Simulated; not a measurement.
# NS+ (triplet): CAM-B3LYP, wB97M-V over a scan of the distance N1–S2, 6-31G, part 2 of 2

Gaussian basis; 6-31G, all electrons in the functionals. Earlier steps stand in the parts before.

## 14. wB97M-V, 1.434 Å

in.yaml reads:

```yaml
crystal:
  periodic: [false, false, false]
  atoms:
    - {symbol: N, position_ang: [0.000000, 0.000000, 0.000000]}
    - {symbol: S, position_ang: [0.000000, 0.000000, 1.434000]}
basis:
  gaussian: {orbitals: 6-31G}
total_charge: 1
magnetization: {spin_polarized: true, initial_magnetization: 2}
hamiltonian: {xc: {name: wB97M-V}}
output: {orbitals: {seedname: orbitals}}
```

Run with:

```
$ dft run in.yaml --threads 1 --pin off --events-out ev --progress --plain --max-ram 2393MiB
```

Standard output, shortened:

```text
Functional definition: wB97M-V
  name "wB97M-V"
  cite "Mardirossian & Head-Gordon, J. Chem. Phys. 144, 214110 (2016) doi:10.1063/1.4952647"
  cite "Becke, J. Chem. Phys. 107, 8554 (1997) doi:10.1063/1.475007"
  cite "Vydrov & Van Voorhis, J. Chem. Phys. 133, 244103 (2010) doi:10.1063/1.3521275"
  # Of w^i u^j: cxij and so on, Table III.
[...]
  gx(w, u) = 1 - cx + cx01*u + cx10*w
  gss(w, u) = css00 + css04*u^4 + css10*w + css20*w^2 + css43*w^4*u^3
  gos(w, u) = cos00 + cos10*w + (cos20 + cos21*u)*w^2 + (cos60 + cos61*u)*w^6
[...]
      + integral(e_c_pw_mod_opposite_spin*gos(b97_w_opposite, b97_u_opposite)) + vv10(b, c)
272 factors; integrals over basis functions are off by at most 1.4e-4 eV
86 factors; integrals over basis functions are off by at most 2.4e-6 eV
[...]
mean field -12305.85323721 eV, -452.2317652607 hartree, gradient 1.1e-5 eV, S^2 2.035754; 2 other end points of the search recorded, 0 dependent functions left out
reference -12305.85325911 eV, -452.2317660655 hartree; 12, 10 occupied and 10, 12 virtual orbitals, 272 factors
Total energy: -12305.85325911 eV, -452.2317660655 hartree
```

Wall time 3.3 s (1 thread of Arm Neoverse V1, shared host).

From the report: ⟨S²⟩ of the determinant 2.036 (pure triplet: 2.00).

## 15. wB97M-V, 1.595 Å

in.yaml: that of step 14 with these lines changed.

```diff
@@ -4,3 +4,3 @@
     - {symbol: N, position_ang: [0.000000, 0.000000, 0.000000]}
-    - {symbol: S, position_ang: [0.000000, 0.000000, 1.434000]}
+    - {symbol: S, position_ang: [0.000000, 0.000000, 1.594600]}
 basis:
```

Same command.

Standard output, shortened:

```text
Functional definition: wB97M-V
  name "wB97M-V"
  cite "Mardirossian & Head-Gordon, J. Chem. Phys. 144, 214110 (2016) doi:10.1063/1.4952647"
  cite "Becke, J. Chem. Phys. 107, 8554 (1997) doi:10.1063/1.475007"
  cite "Vydrov & Van Voorhis, J. Chem. Phys. 133, 244103 (2010) doi:10.1063/1.3521275"
  # Of w^i u^j: cxij and so on, Table III.
[...]
  gx(w, u) = 1 - cx + cx01*u + cx10*w
  gss(w, u) = css00 + css04*u^4 + css10*w + css20*w^2 + css43*w^4*u^3
  gos(w, u) = cos00 + cos10*w + (cos20 + cos21*u)*w^2 + (cos60 + cos61*u)*w^6
[...]
      + integral(e_c_pw_mod_opposite_spin*gos(b97_w_opposite, b97_u_opposite)) + vv10(b, c)
272 factors; integrals over basis functions are off by at most 1.6e-4 eV
86 factors; integrals over basis functions are off by at most 1.9e-6 eV
[...]
mean field -12306.98918019 eV, -452.2735103952 hartree, gradient 1.8e-5 eV, S^2 2.015815; 8 other end points of the search recorded, 0 dependent functions left out
reference -12306.98920261 eV, -452.2735112190 hartree; 12, 10 occupied and 10, 12 virtual orbitals, 272 factors
Total energy: -12306.98920261 eV, -452.2735112190 hartree
```

It took 7 s on 1 thread of Arm Neoverse V1, shared host.

From the report: ⟨S²⟩ of the determinant 2.016 (pure triplet: 2.00).

## 16. wB97M-V, 1.774 Å

in.yaml: that of step 15 with these lines changed.

```diff
@@ -4,3 +4,3 @@
     - {symbol: N, position_ang: [0.000000, 0.000000, 0.000000]}
-    - {symbol: S, position_ang: [0.000000, 0.000000, 1.594600]}
+    - {symbol: S, position_ang: [0.000000, 0.000000, 1.774000]}
 basis:
```

Same command.

Standard output, shortened:

```text
Functional definition: wB97M-V
  name "wB97M-V"
  cite "Mardirossian & Head-Gordon, J. Chem. Phys. 144, 214110 (2016) doi:10.1063/1.4952647"
  cite "Becke, J. Chem. Phys. 107, 8554 (1997) doi:10.1063/1.475007"
  cite "Vydrov & Van Voorhis, J. Chem. Phys. 133, 244103 (2010) doi:10.1063/1.3521275"
  # Of w^i u^j: cxij and so on, Table III.
[...]
  gx(w, u) = 1 - cx + cx01*u + cx10*w
  gss(w, u) = css00 + css04*u^4 + css10*w + css20*w^2 + css43*w^4*u^3
  gos(w, u) = cos00 + cos10*w + (cos20 + cos21*u)*w^2 + (cos60 + cos61*u)*w^6
[...]
      + integral(e_c_pw_mod_opposite_spin*gos(b97_w_opposite, b97_u_opposite)) + vv10(b, c)
272 factors; integrals over basis functions are off by at most 1.8e-4 eV
86 factors; integrals over basis functions are off by at most 2.0e-6 eV
[...]
mean field -12307.26858201 eV, -452.2837782227 hartree, gradient 9.5e-6 eV, S^2 2.237105; 7 other end points of the search recorded, 0 dependent functions left out
reference -12307.26860482 eV, -452.2837790607 hartree; 12, 10 occupied and 10, 12 virtual orbitals, 272 factors
Total energy: -12307.26860482 eV, -452.2837790607 hartree
```

Run time: 6.5 s. Hardware: 1 thread of Arm Neoverse V1, shared host.

From the report: ⟨S²⟩ of the determinant 2.237 (pure triplet: 2.00).

From 1.595 Å: -6.4 kcal/mol.

## 17. wB97M-V, 1.979 Å

in.yaml: that of step 16 with these lines changed.

```diff
@@ -4,3 +4,3 @@
     - {symbol: N, position_ang: [0.000000, 0.000000, 0.000000]}
-    - {symbol: S, position_ang: [0.000000, 0.000000, 1.774000]}
+    - {symbol: S, position_ang: [0.000000, 0.000000, 1.979000]}
 basis:
```

The command is unchanged.

Standard output, shortened:

```text
Functional definition: wB97M-V
  name "wB97M-V"
  cite "Mardirossian & Head-Gordon, J. Chem. Phys. 144, 214110 (2016) doi:10.1063/1.4952647"
  cite "Becke, J. Chem. Phys. 107, 8554 (1997) doi:10.1063/1.475007"
  cite "Vydrov & Van Voorhis, J. Chem. Phys. 133, 244103 (2010) doi:10.1063/1.3521275"
  # Of w^i u^j: cxij and so on, Table III.
[...]
  gx(w, u) = 1 - cx + cx01*u + cx10*w
  gss(w, u) = css00 + css04*u^4 + css10*w + css20*w^2 + css43*w^4*u^3
  gos(w, u) = cos00 + cos10*w + (cos20 + cos21*u)*w^2 + (cos60 + cos61*u)*w^6
[...]
      + integral(e_c_pw_mod_opposite_spin*gos(b97_w_opposite, b97_u_opposite)) + vv10(b, c)
272 factors; integrals over basis functions are off by at most 1.8e-4 eV
86 factors; integrals over basis functions are off by at most 2.5e-6 eV
[...]
mean field -12306.99966153 eV, -452.2738955773 hartree, gradient 2.3e-5 eV, S^2 2.719420; 8 other end points of the search recorded, 0 dependent functions left out
reference -12306.99968449 eV, -452.2738964210 hartree; 12, 10 occupied and 10, 12 virtual orbitals, 272 factors
Total energy: -12306.99968449 eV, -452.2738964210 hartree
```

Wall time 9 s (1 thread of Arm Neoverse V1, shared host).

From the report: ⟨S²⟩ of the determinant 2.719 (pure triplet: 2.00). The determinant of wB97M-V (⟨S²⟩ 2.72) is far from a pure spin state, so its energy mixes those of several spin states; that is harmless only where they are near-degenerate.

From 1.595 Å: -0.2 kcal/mol.

## 18. wB97M-V, 2.196 Å

in.yaml: that of step 17 with these lines changed.

```diff
@@ -4,3 +4,3 @@
     - {symbol: N, position_ang: [0.000000, 0.000000, 0.000000]}
-    - {symbol: S, position_ang: [0.000000, 0.000000, 1.979000]}
+    - {symbol: S, position_ang: [0.000000, 0.000000, 2.196000]}
 basis:
```

Same command.

Standard output, shortened:

```text
Functional definition: wB97M-V
  name "wB97M-V"
  cite "Mardirossian & Head-Gordon, J. Chem. Phys. 144, 214110 (2016) doi:10.1063/1.4952647"
  cite "Becke, J. Chem. Phys. 107, 8554 (1997) doi:10.1063/1.475007"
  cite "Vydrov & Van Voorhis, J. Chem. Phys. 133, 244103 (2010) doi:10.1063/1.3521275"
  # Of w^i u^j: cxij and so on, Table III.
[...]
  gx(w, u) = 1 - cx + cx01*u + cx10*w
  gss(w, u) = css00 + css04*u^4 + css10*w + css20*w^2 + css43*w^4*u^3
  gos(w, u) = cos00 + cos10*w + (cos20 + cos21*u)*w^2 + (cos60 + cos61*u)*w^6
[...]
      + integral(e_c_pw_mod_opposite_spin*gos(b97_w_opposite, b97_u_opposite)) + vv10(b, c)
272 factors; integrals over basis functions are off by at most 1.9e-4 eV
86 factors; integrals over basis functions are off by at most 3.3e-6 eV
[...]
mean field -12306.64012570 eV, -452.2606828791 hartree, gradient 1.6e-5 eV, S^2 3.091163; 9 other end points of the search recorded, 0 dependent functions left out
reference -12306.64014866 eV, -452.2606837230 hartree; 12, 10 occupied and 10, 12 virtual orbitals, 272 factors
Total energy: -12306.64014866 eV, -452.2606837230 hartree
```

Run time: 10 s. Hardware: 1 thread of Arm Neoverse V1, shared host.

From the report: ⟨S²⟩ of the determinant 3.091 (pure triplet: 2.00). The determinant of wB97M-V (⟨S²⟩ 3.09) is far from a pure spin state, so its energy mixes those of several spin states; that is harmless only where they are near-degenerate.

From 1.595 Å: +8.0 kcal/mol.

## 19. wB97M-V, 2.550 Å

in.yaml reads:

```yaml
crystal:
  periodic: [false, false, false]
  atoms:
    - {symbol: N, position_ang: [0.000000, 0.000000, 0.000000]}
    - {symbol: S, position_ang: [0.000000, 0.000000, 2.550000]}
basis:
  gaussian: {orbitals: 6-31G}
total_charge: 1
magnetization: {spin_polarized: true, initial_magnetization: 2}
hamiltonian: {xc: {name: wB97M-V}}
output: {forces: true, orbitals: {seedname: orbitals}}
```

Launched as before.

Standard output, shortened:

```text
Functional definition: wB97M-V
  name "wB97M-V"
  cite "Mardirossian & Head-Gordon, J. Chem. Phys. 144, 214110 (2016) doi:10.1063/1.4952647"
  cite "Becke, J. Chem. Phys. 107, 8554 (1997) doi:10.1063/1.475007"
  cite "Vydrov & Van Voorhis, J. Chem. Phys. 133, 244103 (2010) doi:10.1063/1.3521275"
  # Of w^i u^j: cxij and so on, Table III.
[...]
  gx(w, u) = 1 - cx + cx01*u + cx10*w
  gss(w, u) = css00 + css04*u^4 + css10*w + css20*w^2 + css43*w^4*u^3
  gos(w, u) = cos00 + cos10*w + (cos20 + cos21*u)*w^2 + (cos60 + cos61*u)*w^6
[...]
      + integral(e_c_pw_mod_opposite_spin*gos(b97_w_opposite, b97_u_opposite)) + vv10(b, c)
272 factors; integrals over basis functions are off by at most 1.9e-4 eV
86 factors; integrals over basis functions are off by at most 4.2e-6 eV
[...]
mean field -12306.19802095 eV, -452.2444358292 hartree, gradient 1.2e-5 eV, S^2 3.519161; 9 other end points of the search recorded, 0 dependent functions left out
[...]
reference -12306.19804428 eV, -452.2444366866 hartree; 12, 10 occupied and 10, 12 virtual orbitals, 272 factors
Total energy: -12306.19804428 eV, -452.2444366866 hartree
Atom 0 at     0.000000     0.000000     0.000000 Å, force     0.000000    -0.000000     1.026675 eV/Å
Atom 1 at     0.000000     0.000000     2.550000 Å, force    -0.000000    -0.000000    -1.026675 eV/Å
Dipole moment:    -0.000000    -0.000000     0.173885 e Å
```

Wall time 13 s (1 thread of Arm Neoverse V1, shared host).

From the report: ⟨S²⟩ of the determinant 3.519 (pure triplet: 2.00). The determinant of wB97M-V (⟨S²⟩ 3.52) is far from a pure spin state, so its energy mixes those of several spin states; that is harmless only where they are near-degenerate.

From 1.595 Å: +18.2 kcal/mol.

## 20. wB97M-V, 2.960 Å

in.yaml reads:

```yaml
crystal:
  periodic: [false, false, false]
  atoms:
    - {symbol: N, position_ang: [0.000000, 0.000000, 0.000000]}
    - {symbol: S, position_ang: [0.000000, 0.000000, 2.960000]}
basis:
  gaussian: {orbitals: 6-31G}
total_charge: 1
magnetization: {spin_polarized: true, initial_magnetization: 2}
hamiltonian: {xc: {name: wB97M-V}}
output: {orbitals: {seedname: orbitals}}
```

Launched as before.

Standard output, shortened:

```text
Functional definition: wB97M-V
  name "wB97M-V"
  cite "Mardirossian & Head-Gordon, J. Chem. Phys. 144, 214110 (2016) doi:10.1063/1.4952647"
  cite "Becke, J. Chem. Phys. 107, 8554 (1997) doi:10.1063/1.475007"
  cite "Vydrov & Van Voorhis, J. Chem. Phys. 133, 244103 (2010) doi:10.1063/1.3521275"
  # Of w^i u^j: cxij and so on, Table III.
[...]
  gx(w, u) = 1 - cx + cx01*u + cx10*w
  gss(w, u) = css00 + css04*u^4 + css10*w + css20*w^2 + css43*w^4*u^3
  gos(w, u) = cos00 + cos10*w + (cos20 + cos21*u)*w^2 + (cos60 + cos61*u)*w^6
[...]
      + integral(e_c_pw_mod_opposite_spin*gos(b97_w_opposite, b97_u_opposite)) + vv10(b, c)
272 factors; integrals over basis functions are off by at most 2.0e-4 eV
86 factors; integrals over basis functions are off by at most 4.0e-6 eV
[...]
mean field -12305.84483680 eV, -452.2314565512 hartree, gradient 5.1e-6 eV, S^2 3.746625; 9 other end points of the search recorded, 0 dependent functions left out
reference -12305.84486102 eV, -452.2314574413 hartree; 12, 10 occupied and 10, 12 virtual orbitals, 272 factors
Total energy: -12305.84486102 eV, -452.2314574413 hartree
```

Wall time 13 s (1 thread of Arm Neoverse V1, shared host).

From the report: ⟨S²⟩ of the determinant 3.747 (pure triplet: 2.00). The determinant of wB97M-V (⟨S²⟩ 3.75) is far from a pure spin state, so its energy mixes those of several spin states; that is harmless only where they are near-degenerate.

From 1.595 Å: +26.4 kcal/mol.

## 21. wB97M-V, 3.551 Å

in.yaml: that of step 20 with these lines changed.

```diff
@@ -4,3 +4,3 @@
     - {symbol: N, position_ang: [0.000000, 0.000000, 0.000000]}
-    - {symbol: S, position_ang: [0.000000, 0.000000, 2.960000]}
+    - {symbol: S, position_ang: [0.000000, 0.000000, 3.551000]}
 basis:
```

Launched as before.

Standard output, shortened:

```text
Functional definition: wB97M-V
  name "wB97M-V"
  cite "Mardirossian & Head-Gordon, J. Chem. Phys. 144, 214110 (2016) doi:10.1063/1.4952647"
  cite "Becke, J. Chem. Phys. 107, 8554 (1997) doi:10.1063/1.475007"
  cite "Vydrov & Van Voorhis, J. Chem. Phys. 133, 244103 (2010) doi:10.1063/1.3521275"
  # Of w^i u^j: cxij and so on, Table III.
[...]
  gx(w, u) = 1 - cx + cx01*u + cx10*w
  gss(w, u) = css00 + css04*u^4 + css10*w + css20*w^2 + css43*w^4*u^3
  gos(w, u) = cos00 + cos10*w + (cos20 + cos21*u)*w^2 + (cos60 + cos61*u)*w^6
[...]
      + integral(e_c_pw_mod_opposite_spin*gos(b97_w_opposite, b97_u_opposite)) + vv10(b, c)
272 factors; integrals over basis functions are off by at most 2.5e-4 eV
86 factors; integrals over basis functions are off by at most 3.4e-6 eV
[...]
mean field -12305.53887897 eV, -452.2202128083 hartree, gradient 2.3e-6 eV, S^2 3.886737; 15 other end points of the search recorded, 0 dependent functions left out
reference -12305.53890462 eV, -452.2202137510 hartree; 12, 10 occupied and 10, 12 virtual orbitals, 272 factors
Total energy: -12305.53890462 eV, -452.2202137510 hartree
```

Wall time 21 s (1 thread of Arm Neoverse V1, shared host).

From the report: ⟨S²⟩ of the determinant 3.887 (pure triplet: 2.00). The determinant of wB97M-V (⟨S²⟩ 3.89) is far from a pure spin state, so its energy mixes those of several spin states; that is harmless only where they are near-degenerate.

From 1.595 Å: +33.4 kcal/mol.

## 22. wB97M-V, 4.395 Å

in.yaml: that of step 21 with these lines changed.

```diff
@@ -4,3 +4,3 @@
     - {symbol: N, position_ang: [0.000000, 0.000000, 0.000000]}
-    - {symbol: S, position_ang: [0.000000, 0.000000, 3.551000]}
+    - {symbol: S, position_ang: [0.000000, 0.000000, 4.395000]}
 basis:
```

Launched as before.

Standard output, shortened:

```text
Functional definition: wB97M-V
  name "wB97M-V"
  cite "Mardirossian & Head-Gordon, J. Chem. Phys. 144, 214110 (2016) doi:10.1063/1.4952647"
  cite "Becke, J. Chem. Phys. 107, 8554 (1997) doi:10.1063/1.475007"
  cite "Vydrov & Van Voorhis, J. Chem. Phys. 133, 244103 (2010) doi:10.1063/1.3521275"
  # Of w^i u^j: cxij and so on, Table III.
[...]
  gx(w, u) = 1 - cx + cx01*u + cx10*w
  gss(w, u) = css00 + css04*u^4 + css10*w + css20*w^2 + css43*w^4*u^3
  gos(w, u) = cos00 + cos10*w + (cos20 + cos21*u)*w^2 + (cos60 + cos61*u)*w^6
[...]
      + integral(e_c_pw_mod_opposite_spin*gos(b97_w_opposite, b97_u_opposite)) + vv10(b, c)
272 factors; integrals over basis functions are off by at most 3.1e-4 eV
86 factors; integrals over basis functions are off by at most 4.3e-6 eV
[...]
mean field -12305.37752537 eV, -452.2142831727 hartree, gradient 3.5e-6 eV, S^2 3.966209; 13 other end points of the search recorded, 0 dependent functions left out
reference -12305.37755247 eV, -452.2142841689 hartree; 12, 10 occupied and 10, 12 virtual orbitals, 272 factors
Total energy: -12305.37755247 eV, -452.2142841689 hartree
```

Run time: 24 s. Hardware: 1 thread of Arm Neoverse V1, shared host.

From the report: ⟨S²⟩ of the determinant 3.966 (pure triplet: 2.00). The determinant of wB97M-V (⟨S²⟩ 3.97) is far from a pure spin state, so its energy mixes those of several spin states; that is harmless only where they are near-degenerate.

From 1.595 Å: +37.2 kcal/mol.

## 23. wB97M-V, 5.529 Å

in.yaml: that of step 22 with these lines changed.

```diff
@@ -4,3 +4,3 @@
     - {symbol: N, position_ang: [0.000000, 0.000000, 0.000000]}
-    - {symbol: S, position_ang: [0.000000, 0.000000, 4.395000]}
+    - {symbol: S, position_ang: [0.000000, 0.000000, 5.529000]}
 basis:
```

Same command.

Standard output, shortened:

```text
Functional definition: wB97M-V
  name "wB97M-V"
  cite "Mardirossian & Head-Gordon, J. Chem. Phys. 144, 214110 (2016) doi:10.1063/1.4952647"
  cite "Becke, J. Chem. Phys. 107, 8554 (1997) doi:10.1063/1.475007"
  cite "Vydrov & Van Voorhis, J. Chem. Phys. 133, 244103 (2010) doi:10.1063/1.3521275"
  # Of w^i u^j: cxij and so on, Table III.
[...]
  gx(w, u) = 1 - cx + cx01*u + cx10*w
  gss(w, u) = css00 + css04*u^4 + css10*w + css20*w^2 + css43*w^4*u^3
  gos(w, u) = cos00 + cos10*w + (cos20 + cos21*u)*w^2 + (cos60 + cos61*u)*w^6
[...]
      + integral(e_c_pw_mod_opposite_spin*gos(b97_w_opposite, b97_u_opposite)) + vv10(b, c)
272 factors; integrals over basis functions are off by at most 2.1e-4 eV
86 factors; integrals over basis functions are off by at most 3.7e-6 eV
[...]
mean field -12305.34053478 eV, -452.2129237939 hartree, gradient 1.1e-6 eV, S^2 4.000309; 11 other end points of the search recorded, 0 dependent functions left out
reference -12305.34056419 eV, -452.2129248747 hartree; 12, 10 occupied and 10, 12 virtual orbitals, 272 factors
Total energy: -12305.34056419 eV, -452.2129248747 hartree
```

Wall time 38 s (1 thread of Arm Neoverse V1, shared host).

From the report: ⟨S²⟩ of the determinant 4.000 (pure triplet: 2.00). The determinant of wB97M-V (⟨S²⟩ 4.00) is far from a pure spin state, so its energy mixes those of several spin states; that is harmless only where they are near-degenerate.

From 1.595 Å: +38.0 kcal/mol.

## 24. The comparison

The yardstick is full CI for this spin, exact in this basis with these frozen cores. It comes from earlier runs at the same points. Energies in kcal/mol, counted from 1.595 Å; blanks weren't run or aren't comparable.

| level | 1.272 Å | 1.434 Å | 1.595 Å | 1.774 Å | 1.979 Å | 2.196 Å | 2.550 Å | 2.960 Å | 3.551 Å | 4.395 Å | 5.529 Å |
| --- | --- | --- | --- | --- | --- | --- | --- | --- | --- | --- | --- |
| FCI | 122.4 | 41.2 | 0.0 | -15.9 | -16.7 | -12.4 | -5.8 | -1.2 | 1.7 | 3.1 | 3.4 |
| CAM-B3LYP | 99.6 | 27.4 | 0.0 | -7.5 |  |  | 14.8 | 22.6 | 29.3 | 32.9 | 33.8 |
| wB97M-V | 99.3 | 26.2 | 0.0 | -6.4 |  |  | 18.2 | 26.4 | 33.4 | 37.2 | 38.0 |

Largest miss and mean time a point (FCI took 95 s a point; shared hosts):

| level | largest miss (kcal/mol) | where | time a point |
| --- | --- | --- | --- |
| CAM-B3LYP | +30.4 | 5.529 Å | 3.4 s |
| wB97M-V | +34.6 | 5.529 Å | 13 s |

## 25. Outcome

The summary covers parts 1 to 2.

| quantity | value |
| --- | --- |
| span of the FCI curve | 139.1 kcal/mol |
| largest miss, CAM-B3LYP | +30.4 kcal/mol (5.529 Å) |
| largest miss, wB97M-V | +34.6 kcal/mol (5.529 Å) |

Of the functionals, CAM-B3LYP keep the smallest largest miss at the points compared (at most 30.4 kcal/mol) and wB97M-V strays most (34.6 kcal/mol, at 5.529 Å). CAM-B3LYP, wB97M-V clearly break the spin symmetry at some points (⟨S²⟩ up to 2.00 above the pure value), so energy there is bought with a mixed spin. Functionals and the yardstick converge differently with the basis, so part of each miss in 6-31G is the basis.
